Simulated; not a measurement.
## Cr, first-principles data

Cr:
```
CELL_PARAMETERS angstrom
      2.86579     0.00000     0.00000
      0.00000     2.86579     0.00000
      0.00000     0.00000     2.86579
ATOMIC_POSITIONS crystal
  Cr 0.00000 0.00000 0.00000
  Cr 0.50000 0.50000 0.50000
```
The run is spin-polarised; directions of the spins, atom by atom: ↑ ↓.

Space group Im-3m (No. 229), bcc (W type); conventional cell a = 2.8658 Å, b = 2.8658 Å, c = 2.8658 Å, α = 90.00°, β = 90.00°, γ = 90.00°.

Method: the unnamed program at the PBE level (PAW). Structure relaxed to zero pressure with the same functional. Other levels are named where they apply.

Cell and energy:

* **Volume per atom**: 11.77 Å³
* **Density**: 7.34 g/cm³

Electronic structure:

- Electronic character: metallic (no gap)
- Density of states at the Fermi level: 0.31 states/eV per atom (mean over ±0.08 eV)

Magnetism:

- Magnetic order = antiferromagnetic
- Net moment = 0.00 μB per atom

Mechanics:

- Bulk modulus (Birch–Murnaghan fit): 182 GPa
- Pressure derivative B′: 6.3

Measured values beside these (the calculation is for a static lattice, so differences also hold thermal and zero-point effects unless the basis says static lattice):

| quantity | measured | PBE | basis and source |
|---|---|---|---|
| a (Å) | 2.877 | 2.866 | static lattice; 0 K; corrected for temperature and zero-point phonon effects; as given in H. Levämäki, M. P. J. Punkkinen, K. Kokko et al., Physical Review B (2014), arXiv:1402.3671 |
| B₀ (GPa) | 194 | 182 | static lattice; 0 K; corrected for temperature and zero-point phonon effects; sources disagree; as given in H. Levämäki, M. P. J. Punkkinen, K. Kokko et al., Physical Review B (2014), arXiv:1402.3671 |

Symmetry was held in the PBE relaxation, as lowered by the spin order. The final state is antiferromagnetic, chosen from 3 collinear starts compared on coarse meshes (ties went to the first, and starts can fall back to one state), not a proven ground state. Textbook magnetic order: a spin-density-wave antiferromagnet. Point labels and valley counts follow the cell and symmetry of the run, lower than the named group.

Potentials: the earlier of the program's two PAW sets.
